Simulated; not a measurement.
Cubic perovskite BaSnO3, treated with LDA (PAW).

Run with plane-wave cutoff 520 eV, 8×8×8 k mesh, Fermi–Dirac smearing 0.01 eV, scalar-relativistic PAW data made under PBE.

A third-order Birch–Murnaghan fit to the energies gives V0 = 13.613 Å³/atom, B0 = 166 GPa, B′ = 4.9.

| V (Å³/atom) | P (GPa) |
|---|---|
| 12.797 | 11.89 |
| 13.070 | 7.46 |
| 13.342 | 3.50 |
| 13.614 | -0.01 |
| 13.887 | -3.14 |
| 14.159 | [?] |
| 14.431 | [?] |

Estimate the withheld pressures from this fit; the answers are the runs' own values.


- 14.159, P (GPa): -5.92
- 14.431, P (GPa): -8.38

The formula P = (3/2) B0 (x^(7/3) − x^(5/3)) [1 + (3/4)(B′ − 4)(x^(2/3) − 1)] with x = V0/V meets the computed pressures within 0.06 GPa when these rounded values are put in.

Measured, for comparison: equilibrium volume per atom 13.95 Å³/atom (temperature not stated, not corrected to a static lattice; as tabulated in Lee et al. (2017), arXiv:1707.09778). Computed less measured: equilibrium volume per atom -2.4 %.

Note: the relaxation could not lower the start's symmetry, so the cell can be a saddle point above a distorted one.

Spin–orbit coupling is not included.

Computing time: very roughly 60 core-seconds.
